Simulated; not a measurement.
Input file for the program:

Input:
```yaml
crystal:
  lattice:
    - [-2.3756238267, 2.3756238267, 2.3756238267]
    - [2.3756238267, -2.3756238267, 2.3756238267]
    - [2.3756238267, 2.3756238267, -2.3756238267]
  atoms:
    - { symbol: Ba, position: [0.0, 0.0, 0.0] }
kpoints:
  mp_grid: { grid: [25, 25, 25] }
hamiltonian:
  xc: lda
  pseudopotentials: { paw: { folder: ./paw }, kind: paw }
scf:
  occupations: { method: fermi_dirac, width: 0.1 }
elastic: { mode: relaxed_ion, stencil: two_point, amplitude: 0.005, f_tol: 0.0005 }
```

Output (shortened):

```
Pseudopotential: Ba, paw, valence charge 10
Functional definition: SPW92
Crystal: 1 atoms, lattice volume = 53.628 Å³
Basis set: ecut = 420 eV, 1055 PW (Γ)
Bands: 9, of which v1, the nominal top of the filled ones, is band 5 counted from 1 (4 counted from 0)
Symmetry: 48 space group operations
Space group: Im-3m (ITA 229), of the structure as read, at distance tolerance 3.8e-5 Å
k-points: 455 of 15625
SCF iter   1: F=—  HF=-5779.722966 eV  |F-HF|=—  |Δ(HF+E_count)|=         —  Δρ=4.92e-3  dr2=9.45e-3  ethr=3.10e-3  ⟨swp⟩=7.3  Hψ=38550  notcnv=0
preconditioner: auto → Kerker (q_TF=auto, 2.062 Å⁻¹)
SCF iter   2: F=—  HF=-5779.723650 eV  |F-HF|=—  |Δ(HF+E_count)|=   6.84e-4  Δρ=2.94e-3  dr2=3.69e-3  ethr=9.45e-5  ⟨swp⟩=1.1  Hψ=7764  notcnv=0
SCF iter   3: F=—  HF=-5779.724447 eV  |F-HF|=—  |Δ(HF+E_count)|=   7.98e-4  Δρ=4.43e-4  dr2=1.10e-4  ethr=3.69e-5  ⟨swp⟩=2.2  Hψ=6416  notcnv=0
SCF iter   4: F=—  HF=-5779.724442 eV  |F-HF|=—  |Δ(HF+E_count)|=   5.61e-6  Δρ=1.27e-4  dr2=1.03e-5  ethr=1.10e-6  ⟨swp⟩=2.8  Hψ=7313  notcnv=0
SCF iter   5: F=—  HF=-5779.724447 eV  |F-HF|=—  |Δ(HF+E_count)|=   4.72e-6  Δρ=2.47e-5  dr2=5.29e-7  ethr=1.03e-7  ⟨swp⟩=1.0  Hψ=4095  notcnv=0
SCF iter   6: F=—  HF=-5779.724446 eV  |F-HF|=—  |Δ(HF+E_count)|=   4.48e-7  Δρ=7.16e-6  dr2=5.91e-8  ethr=5.29e-9  ⟨swp⟩=2.0  Hψ=5850  notcnv=0
SCF iter   7: F=—  HF=-5779.724446 eV  |F-HF|=—  |Δ(HF+E_count)|=   2.51e-8  Δρ=4.70e-7  dr2=1.06e-10  ethr=5.91e-10  ⟨swp⟩=2.2  Hψ=6139  notcnv=0
SCF iter   8: F=—  HF=-5779.724446 eV  |F-HF|=—  |Δ(HF+E_count)|=  5.46e-11  Δρ=7.00e-8  dr2=2.26e-12  ethr=1.06e-12  ⟨swp⟩=2.3  Hψ=6864  notcnv=0
SCF iter   9: F=-5779.724446 eV  HF=-5779.724446 eV  |F-HF|=9.09e-13  |Δ(HF+E_count)|=    0.00e0  Δρ=7.01e-9  dr2=1.32e-14  ethr=1.00e-12  ⟨swp⟩=5.3  Hψ=16768  notcnv=0
SCF 1 converged in 9 iterations: F = -5779.724446 eV  dr2 = 1.32e-14
Crystal: 1 atoms, lattice volume = 53.360 Å³
Symmetry: 16 space group operations
k-points: 1183 of 15625
iter 1 solved again at ethr=9.54e-8 eV; its pass at ethr=3.10e-3 eV (dr2=9.54e-6 eV) is discarded
SCF iter   1: F=—  HF=-5779.724312 eV  |F-HF|=—  |Δ(HF+E_count)|=         —  Δρ=1.00e-4  dr2=6.26e-6  ethr=9.54e-8  ⟨swp⟩=3.5  Hψ=113246  notcnv=0
preconditioner: auto → Kerker (q_TF=auto, 2.064 Å⁻¹)
SCF iter   2: F=—  HF=-5779.724311 eV  |F-HF|=—  |Δ(HF+E_count)|=   1.06e-6  Δρ=5.83e-5  dr2=2.29e-6  ethr=6.26e-8  ⟨swp⟩=1.0  Hψ=10647  notcnv=0
SCF iter   3: F=—  HF=-5779.724311 eV  |F-HF|=—  |Δ(HF+E_count)|=   1.83e-7  Δρ=8.13e-6  dr2=4.11e-8  ethr=2.29e-8  ⟨swp⟩=2.4  Hψ=15542  notcnv=0
SCF iter   4: F=—  HF=-5779.724310 eV  |F-HF|=—  |Δ(HF+E_count)|=   2.00e-7  Δρ=1.61e-6  dr2=2.30e-9  ethr=4.11e-10  ⟨swp⟩=1.6  Hψ=14613  notcnv=0
SCF iter   5: F=—  HF=-5779.724310 eV  |F-HF|=—  |Δ(HF+E_count)|=  2.20e-10  Δρ=3.06e-7  dr2=6.85e-11  ethr=2.30e-11  ⟨swp⟩=1.6  Hψ=12465  notcnv=0
SCF iter   6: F=—  HF=-5779.724310 eV  |F-HF|=—  |Δ(HF+E_count)|=  1.36e-11  Δρ=6.44e-8  dr2=3.35e-12  ethr=6.85e-13 (applied; sched 1.00e-12)  ⟨swp⟩=2.2  Hψ=14921  notcnv=0
SCF iter   7: F=-5779.724310 eV  HF=-5779.724310 eV  |F-HF|=9.09e-13  |Δ(HF+E_count)|=  4.55e-12  Δρ=9.65e-9  dr2=4.31e-14  ethr=1.00e-12  ⟨swp⟩=3.0  Hψ=41238  notcnv=0
SCF 2 converged in 7 iterations: F = -5779.724310 eV  dr2 = 4.31e-14
Crystal: 1 atoms, lattice volume = 53.896 Å³
iter 1 solved again at ethr=4.40e-11 eV; its pass at ethr=3.10e-3 eV (dr2=4.40e-9 eV) is discarded
SCF iter   1: F=—  HF=-5779.724465 eV  |F-HF|=—  |Δ(HF+E_count)|=         —  Δρ=4.46e-6  dr2=4.70e-9  ethr=4.40e-11  ⟨swp⟩=3.2  Hψ=113355  notcnv=0
preconditioner: auto → Kerker (q_TF=auto, 2.060 Å⁻¹)
SCF iter   2: F=—  HF=-5779.724465 eV  |F-HF|=—  |Δ(HF+E_count)|=   7.44e-9  Δρ=2.45e-6  dr2=1.90e-9  ethr=4.40e-11  ⟨swp⟩=1.0  Hψ=10647  notcnv=0
SCF iter   3: F=—  HF=-5779.724465 eV  |F-HF|=—  |Δ(HF+E_count)|=   2.50e-9  Δρ=3.39e-7  dr2=3.41e-11  ethr=1.90e-11  ⟨swp⟩=2.8  Hψ=16391  notcnv=0
SCF iter   4: F=—  HF=-5779.724465 eV  |F-HF|=—  |Δ(HF+E_count)|=  4.82e-11  Δρ=2.91e-8  dr2=5.15e-13  ethr=3.41e-13 (applied; sched 1.00e-12)  ⟨swp⟩=2.0  Hψ=14002  notcnv=0
SCF iter   5: F=-5779.724465 eV  HF=-5779.724465 eV  |F-HF|=2.73e-12  |Δ(HF+E_count)|=  9.09e-13  Δρ=5.29e-9  dr2=1.34e-14  ethr=1.00e-12  ⟨swp⟩=4.0  Hψ=33481  notcnv=0
SCF 3 converged in 5 iterations: F = -5779.724465 eV  dr2 = 1.34e-14
Crystal: 1 atoms, lattice volume = 53.628 Å³
Symmetry: 8 space group operations
k-points: 2197 of 15625
iter 1 solved again at ethr=2.26e-8 eV; its pass at ethr=3.10e-3 eV (dr2=2.26e-6 eV) is discarded
SCF iter   1: F=—  HF=-5779.724396 eV  |F-HF|=—  |Δ(HF+E_count)|=         —  Δρ=5.32e-5  dr2=2.35e-6  ethr=2.26e-8  ⟨swp⟩=3.0  Hψ=207525  notcnv=0
preconditioner: auto → Kerker (q_TF=auto, 2.062 Å⁻¹)
SCF iter   2: F=—  HF=-5779.724396 eV  |F-HF|=—  |Δ(HF+E_count)|=   1.95e-7  Δρ=3.32e-5  dr2=9.19e-7  ethr=2.26e-8  ⟨swp⟩=1.0  Hψ=19773  notcnv=0
SCF iter   3: F=—  HF=-5779.724396 eV  |F-HF|=—  |Δ(HF+E_count)|=   1.83e-7  Δρ=2.77e-6  dr2=4.89e-9  ethr=9.19e-9  ⟨swp⟩=2.2  Hψ=29876  notcnv=0
SCF iter   4: F=—  HF=-5779.724396 eV  |F-HF|=—  |Δ(HF+E_count)|=   1.16e-9  Δρ=6.74e-7  dr2=2.69e-10  ethr=4.89e-11  ⟨swp⟩=1.1  Hψ=20147  notcnv=0
SCF iter   5: F=—  HF=-5779.724396 eV  |F-HF|=—  |Δ(HF+E_count)|=  1.24e-10  Δρ=1.22e-7  dr2=7.72e-12  ethr=2.69e-12  ⟨swp⟩=1.5  Hψ=21742  notcnv=0
SCF iter   6: F=—  HF=-5779.724396 eV  |F-HF|=—  |Δ(HF+E_count)|=  6.37e-12  Δρ=2.12e-8  dr2=2.00e-13  ethr=7.72e-14 (applied; sched 1.00e-12)  ⟨swp⟩=2.1  Hψ=25325  notcnv=0
SCF iter   7: F=-5779.724396 eV  HF=-5779.724396 eV  |F-HF|=9.09e-13  |Δ(HF+E_count)|=    0.00e0  Δρ=2.15e-9  dr2=1.94e-15  ethr=1.00e-12  ⟨swp⟩=4.0  Hψ=59322  notcnv=0
SCF 4 converged in 7 iterations: F = -5779.724396 eV  dr2 = 1.94e-15
Crystal: 1 atoms, lattice volume = 53.628 Å³
iter 1 solved again at ethr=1.90e-11 eV; its pass at ethr=3.10e-3 eV (dr2=1.90e-9 eV) is discarded
SCF iter   1: F=—  HF=-5779.724396 eV  |F-HF|=—  |Δ(HF+E_count)|=         —  Δρ=1.43e-6  dr2=1.98e-9  ethr=1.90e-11  ⟨swp⟩=2.7  Hψ=205503  notcnv=0
preconditioner: auto → Kerker (q_TF=auto, 2.062 Å⁻¹)
SCF iter   2: F=—  HF=-5779.724396 eV  |F-HF|=—  |Δ(HF+E_count)|=  1.97e-10  Δρ=8.90e-7  dr2=8.57e-10  ethr=1.90e-11  ⟨swp⟩=1.0  Hψ=19773  notcnv=0
SCF iter   3: F=—  HF=-5779.724396 eV  |F-HF|=—  |Δ(HF+E_count)|=  1.76e-10  Δρ=1.45e-7  dr2=1.49e-11  ethr=8.57e-12  ⟨swp⟩=2.3  Hψ=29110  notcnv=0
SCF iter   4: F=—  HF=-5779.724396 eV  |F-HF|=—  |Δ(HF+E_count)|=  3.64e-12  Δρ=2.51e-8  dr2=3.99e-13  ethr=1.49e-13 (applied; sched 1.00e-12)  ⟨swp⟩=1.0  Hψ=19801  notcnv=0
SCF iter   5: F=-5779.724396 eV  HF=-5779.724396 eV  |F-HF|=1.82e-12  |Δ(HF+E_count)|=    0.00e0  Δρ=3.94e-9  dr2=9.18e-15  ethr=1.00e-12  ⟨swp⟩=4.1  Hψ=63161  notcnv=0
SCF 5 converged in 5 iterations: F = -5779.724396 eV  dr2 = 9.18e-15
SCF converged after 9 iterations
Free energy (F): -5779.724446 eV
Harris-Foulkes:  -5779.724446 eV  (|F-HF|=9.09e-13)
Internal energy: -5779.683072 eV  (E = F + TS)
E sigma→0 (E₀):  -5779.703759 eV
Entropy (-TS):   -0.041375 eV (-41.375 meV/atom)
Fermi energy:    6.913000 eV
--- Per-component energies (eV) ---
  E_band       = -72.056193
  E_kinetic    = 158.196762
  E_local      = -365.472754  (includes V_loc(G=0)·N_el)
  E_nonlocal   = 96.487095
  E_hartree    = 104.981748
  E_xc         = -195.078461
  E_vxc        = -126.710843  (∫ρ·V_xc dr)
  E_paw        = -5027.607235  (= ΣΔE_a)
  E_vpaw       = -44.519946  (= ΣTr[D̂ρ^β])
  E_aug_tail   = -0.000004  (compensation charges beyond the density's cutoff)
  E_ewald      = -551.472743
  E_core_change = 0.282520  (= ΣΔE_core)
  E_smearing   = -0.041375  (= −TS)
  E_closure    = 0.000000  (closes the sum)
  Σ components = -5779.724446   (vs F -5779.724446, Δ=0.00e0)
  [band-id]    e_kinetic+e_local+e_nonlocal+2·e_hartree+e_vxc+e_vpaw+e_augmentation_tail = -72.056193   (vs E_band -72.056193, Δ=-7.81e-7)
--- Forces (eV/Å), atoms counted from 1 ---
  atom   1  Ba     0.00000000     0.00000000     0.00000000
  max |Σ_I F_I| component: 0.0 eV/Å
--- Stress (GPa, compression-positive) ---
        0.045953       0.000000       0.000000
        0.000000       0.045953       0.000000
        0.000000       0.000000       0.045953
  P = ⅓ Tr σ = 0.0460 GPa (0.460 kbar)
--- Band table (eV; the first three rows and the last of 455) ---
  k-point 0: bands = ["-21.7625", "-6.5158", "-6.5158", "-6.5158", "4.0890", "8.8541", "8.8541", "8.8541", "10.5495"]
  k-point 1: bands = ["-21.7612", "-6.5293", "-6.5197", "-6.5159", "4.1265", "8.8204", "8.8383", "8.8889", "10.4617"]
  k-point 2: bands = ["-21.7572", "-6.5688", "-6.5314", "-6.5163", "4.2366", "8.7263", "8.7829", "8.9929", "10.2825"]
  k-point 454: bands = ["-21.6141", "-7.0410", "-7.0385", "-7.0385", "6.1416", "6.1476", "11.4064", "11.4064", "11.4863"]
--- Elastic constants: 2 strain directions × 2 members + reference (group order 48) ---
  dense FFT box of the reference and of every strained cell: 30×30×30
  strains applied: 11, 23; error gains: componentwise 1.00 (the most a stress slope's error grows in a printed constant), spectral 1.73 (1 for all six strains …
  C = ∂σ_k/∂η_j (tension-positive GPa; Voigt order 11 22 33 23 13 12):
        13.906      8.391      8.391      0.000      0.000      0.000
         8.391     13.906      8.391      0.000      0.000      0.000
         8.391      8.391     13.906      0.000      0.000      0.000
         0.000      0.000      0.000     12.038      0.000      0.000
         0.000      0.000      0.000      0.000     12.038      0.000
         0.000      0.000      0.000      0.000      0.000     12.038
  reference stress σ⁰ (GPa):     -0.046     -0.046     -0.046      0.000      0.000      0.000
  C* (energy form; C + prestress term) asymmetry max|C*_kj − C*_jk| = 3.553e-15 GPa — a small one proves nothing (zero by symmetry where the batch's group is …
  moduli (Voigt/Reuss/Hill, GPa): K = 10.23/10.23/10.23   G = 8.33/5.13/6.73   E = 16.56   ν = 0.230
  mechanically stable: yes (min eigenvalue of sym C = 5.52 GPa)
  where every solve meets its electron count the energy-path curvature estimates C_jj along a normal strain and C_jj − ¼(σ⁰_aa + σ⁰_bb) along a shear (ab), of …
  strain η (Voigt 11):  stress-route row diagonal C_11 = 13.91 GPa, energy-path curvature d²(F+E_count+ΔE)/dδ²/Ω₀ = 13.91 GPa
         δ    σ_11 (GPa)             F (eV)   n_scf  n_hpsi   n_pw
    -5.000e-3      -0.1165       -5779.7243104       7  243918   1058   relax 0 steps, max|allowed force component| 0.00e0 eV/Å
     5.000e-3       0.0226       -5779.7244655       5  209112   1081   relax 0 steps, max|allowed force component| 0.00e0 eV/Å
  strain η (Voigt 23):  stress-route row diagonal C_44 = 12.04 GPa, energy-path curvature d²(F+E_count+ΔE)/dδ²/Ω₀ = 12.06 GPa
         δ    σ_23 (GPa)             F (eV)   n_scf  n_hpsi   n_pw
    -5.000e-3      -0.0602       -5779.7243957       7  423136   1069   relax 0 steps, max|allowed force component| 0.00e0 eV/Å
     5.000e-3       0.0602       -5779.7243957       5  376724   1069   relax 0 steps, max|allowed force component| 0.00e0 eV/Å
```

Cost: around 6 core-minutes (rough) on shared cores.

Symmetry was held in the LDA relaxation. The volume lies 14 % below the measured one (static lattice; 0 K; as given in Gábor I. Csonka, John P. Perdew, Adrienn Ruzsinszky et al., Physical Review B (2009), arXiv:0903.4037). As this level gives no gap, shear constants depend on the k-mesh and smearing (Fermi–Dirac, 0.1 eV here). Spin–orbit coupling is left out wherever it is not named.

Potentials: the earlier of the program's two PAW sets. The files were generated under PBE; for other functionals the program regenerates the frozen cores, and for LDA and PBEsol the local potential too.

The program is a plane-wave DFT code.
